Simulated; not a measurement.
Computed properties of BAs

BAs:
```xyz
2
Lattice="0.0000 2.4046 2.4046 2.4046 0.0000 2.4046 2.4046 2.4046 0.0000" Properties=species:S:1:pos:R:3 pbc="T T T"
As     3.6068     3.6068     3.6068
B      0.0000     0.0000     0.0000
```

Space group F-43m (No. 216), zinc blende; conventional cell a = 4.8091 Å, b = 4.8091 Å, c = 4.8091 Å, α = 90.00°, β = 90.00°, γ = 90.00°.

Method: plane-wave PAW PBE. Geometry: relaxed at this level of theory. Other levels are named where they apply.

### Cell and energy

```yaml
volume_per_atom: 13.90 Å³
density: 5.12 g/cm³
Formation energy from the elements (no fitted shifts): -0.027 eV/atom
```

### Electronic structure

```yaml
band_gap: 1.20 eV (indirect)
valence_band_maximum: at Γ
conduction_band_minimum: on the Γ–X line, 80 % of the way from Γ (6 equivalent valleys)
smallest_direct_gap_on_the_standard_path: 3.26 eV
electron_effective_mass: 0.22, 0.22, 1.1 mₑ (principal values)
Hole effective mass, band 1 of 3 at the edge: 0.24 along [100], 1.9 along [110], 0.57 along [111] (mₑ)
Hole effective mass, band 2 of 3 at the edge: 0.24 along [100], 0.24 along [110], 0.57 along [111] (mₑ)
Hole effective mass, band 3 of 3 at the edge: 0.21 along [100], 0.12 along [110], 0.10 along [111] (mₑ)
HSE06 gap on the PBE cell: 1.84 eV
Gap with spin–orbit coupling: 1.14 eV
```

### Mechanics

```yaml
Bulk modulus (Birch–Murnaghan fit): 131 GPa
Pressure derivative B′: 4.1
Elastic constants (relaxed ions, GPa): C11 = 267, C12 = 63.7, C44 = 145
mechanical_stability: stable (all eigenvalues of C positive)
hill_bulk_and_shear_moduli: 132 and 126 GPa
Young's modulus: 286 GPa
Poisson's ratio: 0.14
debye_temperature_from_the_elastic_constants: 673 K
Piezoelectric stress constants (proper, relaxed ions, C/m²): e14 = e25 = e36 = 0.15
```

### Dielectric response

```yaml
Electronic dielectric constant ε∞ (DFPT): 9.86
Static dielectric constant ε0 (ions relaxed, cell fixed): 9.94
Born charges (a third of the trace): As +0.44, B -0.44 e
Largest static χ(2) component: 37 pm/V
```

### Phonons

```yaml
Highest zone-centre frequency (without LO–TO term): 677 cm⁻¹
zone_centre_stability: no imaginary mode at Γ
dynamical_stability_on_the_path: stable (no imaginary branch)
zero_point_energy: 79.2 meV/atom
Vibrational entropy at 300 K: 16.1 J/(K·mol of atoms)
```

### Charges

```yaml
bader_charges: As -0.12, B +0.12 e
```

Measured values beside these (the calculation is for a static lattice, so differences also hold thermal and zero-point effects unless the basis says static lattice):

| quantity | measured | PBE | basis and source |
|---|---|---|---|
| gap (eV) | 1.82 | 1.20 (1.14 with spin–orbit coupling); HSE06 1.84 | indirect, absorption edge; room temperature; sources disagree; as given in Joon Sang Kang, Man Li, Huan Wu et al., Applied Physics Letters (2019), arXiv:1911.11281 |
| a (Å) | 4.777 | 4.809 | room temperature; as given in M J Lucero, T M Henderson, G E Scuseria, Journal of Physics Condensed Matter (2012), arXiv:1111.4515 |
| B₀ (GPa) | 142 | 131 | temperature not stated; as given in PMC11618452 (zinc blende boron arsenide), quoting Tian et al. |
| C11 (GPa) | 285 | 267 | room temperature; as given in Joon Sang Kang, Man Li, Huan Wu et al., Applied Physics Letters (2019), arXiv:1911.11281 |
| C12 (GPa) | 79.5 | 63.7 | room temperature; as given in Joon Sang Kang, Man Li, Huan Wu et al., Applied Physics Letters (2019), arXiv:1911.11281 |
| C44 (GPa) | 149 | 145 | room temperature; sources disagree; as given in Joon Sang Kang, Man Li, Huan Wu et al., Applied Physics Letters (2019), arXiv:1911.11281 |

The PBE relaxation kept the symmetry of its start. Signs of piezoelectric constants follow the polarity of the cell as given. The references are the lowest solids computed at this level, not always the standard phases. Scalar-relativistic: spin–orbit coupling is off unless named, which matters more the heavier the elements.

Potentials: the later of the program's two PAW sets.
